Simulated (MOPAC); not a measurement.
Job for MOPAC: PM7 on CH2O2 (SMILES O=CO), a point of a bond scan (R = 1.166 Å).

```
PM7 1SCF PRECISE CHARGE=0 THREADS=1
CH2O2

O     -0.61348862 1     0.97602168 1     0.15784499 1
C     -0.37364633 1    -0.18996972 1     0.03505430 1
O      0.84795257 1    -0.71189604 1    -0.16855699 1
H     -1.11669459 1    -0.99665294 1     0.07136674 1
H      1.60984264 1     0.17053861 1    -0.20148440 1
```

Output:

```
*******************************************************************************
 **                                                                           **
 **                              MOPAC v23.2.5                                **
 **                                                                           **
 *******************************************************************************
 ** MOPAC's Digital Object Identifier: https://doi.org/10.5281/zenodo.6511958 **
 **                                                                           **
 ** Please cite the open-source release paper for use of this MOPAC version:  **
 ** J. E. Moussa and J. J. P. Stewart (2026)                                  **
 ** MOPAC: An open-source semiempirical molecular orbital program             **
 ** J. Open Source Softw., 11(119), 8025, https://doi.org/10.21105/joss.08025 **
 *******************************************************************************

                              PM7 CALCULATION RESULTS

 *******************************************************************************
 *  PM7        - The PM7 Hamiltonian to be used
 *
 *
 *
 *                 CHARGE ON SYSTEM = 0
 *
 *
 *
 *  PRECISE    - TIGHTER CRITERIA TO BE USED
 *  1SCF       - DO 1 SCF AND THEN STOP
 *  THREADS=1  - MULTI-THREADING NOT USED
 *  T=         - A TIME OF 172800.0 SECONDS REQUESTED
 *  DUMP=N     - RESTART FILE WRITTEN EVERY 7200.0 SECONDS REQUESTED
 *******************************************************************************
PM7 1SCF PRECISE CHARGE=0 THREADS=1
 CH2O2

   ATOM   CHEMICAL          X               Y               Z
  NUMBER   SYMBOL      (ANGSTROMS)     (ANGSTROMS)     (ANGSTROMS)

     1       O         -0.61348862  *   0.97602168  *   0.15784499  *
     2       C         -0.37364633  *  -0.18996972  *   0.03505430  *
     3       O          0.84795257  *  -0.71189604  *  -0.16855699  *
     4       H         -1.11669459  *  -0.99665294  *   0.07136674  *
     5       H          1.60984264  *   0.17053861  *  -0.20148440  *



          CARTESIAN COORDINATES

    NO.       ATOM           X           Y           Z

     1         O         -0.6135      0.9760      0.1578
     2         C         -0.3736     -0.1900      0.0351
     3         O          0.8480     -0.7119     -0.1686
     4         H         -1.1167     -0.9967      0.0714
     5         H          1.6098      0.1705     -0.2015

 General Reference for PM7:
 "Optimization of Parameters for Semiempirical Methods VI: More Modifications to the
 NDDO Approximations and Re-optimization of Parameters", J. J. P. Stewart, J. Mol. Mod., 1:32, 19 (2013)
 https://link.springer.com/article/10.1007/s00894-012-1667-x

           Empirical Formula: C H2 O2  =     5 atoms



      MOLECULAR POINT GROUP   :   Cs


      RHF CALCULATION, NO. OF DOUBLY OCCUPIED LEVELS = 9


 -------------------------------------------------------------------------------
 PM7 1SCF PRECISE CHARGE=0 THREADS=1
 CH2O2



     1SCF WAS SPECIFIED, SO BFGS WAS NOT USED
     SCF FIELD WAS ACHIEVED


                              PM7 CALCULATION
                                                       MOPAC v23.2.5 Linux




          FINAL HEAT OF FORMATION =        -80.80779 KCAL/MOL =    -338.09979 KJ/MOL


          COSMO AREA              =         72.31 SQUARE ANGSTROMS
          COSMO VOLUME            =         53.54 CUBIC ANGSTROMS

          IONIZATION POTENTIAL    =         11.324011 EV
          HOMO LUMO ENERGIES (EV) =        -11.324  0.752
          NO. OF FILLED LEVELS    =          9
          MOLECULAR WEIGHT        =         46.0256         POINT GROUP:  Cs

          MOLECULAR DIMENSIONS (Angstroms)

            Atom       Atom       Distance
            H     5    H     4     2.97839
            O     3    O     1     2.14303
            O     1    C     2     0.00000


          SCF CALCULATIONS        =          1





   ATOM   CHEMICAL          X               Y               Z
  NUMBER   SYMBOL      (ANGSTROMS)     (ANGSTROMS)     (ANGSTROMS)

     1       O         -0.61348862  *   0.97602168  *   0.15784499  *
     2       C         -0.37364633  *  -0.18996972  *   0.03505430  *
     3       O          0.84795257  *  -0.71189604  *  -0.16855699  *
     4       H         -1.11669459  *  -0.99665294  *   0.07136674  *
     5       H          1.60984264  *   0.17053861  *  -0.20148440  *

                             CARTESIAN COORDINATES

   1    O       -0.613488620     0.976021680     0.157844990
   2    C       -0.373646330    -0.189969720     0.035054300
   3    O        0.847952570    -0.711896040    -0.168556990
   4    H       -1.116694590    -0.996652940     0.071366740
   5    H        1.609842640     0.170538610    -0.201484400


           Empirical Formula: C H2 O2  =     5 atoms



      MOLECULAR POINT GROUP   :   Cs


                  EIGENVALUES
 -31.55812 -29.77810 -22.64595 -17.17501 -16.95153 -15.48743 -13.78645 -12.20750
 -11.32401   0.75162   1.77990   3.53083   4.32561   5.07908


              NET ATOMIC CHARGES AND DIPOLE CONTRIBUTIONS

  ATOM NO.   TYPE          CHARGE      No. of ELECS.   s-Pop       p-Pop
    1          O          -0.511401        6.5114     1.87296     4.63844
    2          C           0.518215        3.4818     1.14260     2.33918
    3          O          -0.533071        6.5331     1.88501     4.64806
    4          H           0.146738        0.8533     0.85326
    5          H           0.379519        0.6205     0.62048
 DIPOLE           X         Y         Z       TOTAL
 POINT-CHG.     0.553    -1.439    -0.186     1.553
 HYBRID         0.349     0.350    -0.019     0.495
 SUM            0.903    -1.089    -0.205     1.429


          ATOMIC ORBITAL ELECTRON POPULATIONS

     Atom    s        px        py        pz
    1  O   1.87296   1.82601   1.31782   1.49460
    2  C   1.14260   0.81363   0.86232   0.66323
    3  O   1.88501   1.34896   1.46408   1.83501
    4  H   0.85326
    5  H   0.62048

 **********************
 *                    *
 * JOB ENDED NORMALLY *
 *                    *
 **********************




 == MOPAC DONE ==
```

The run finished.

Cost: very roughly 0.010 core-seconds.
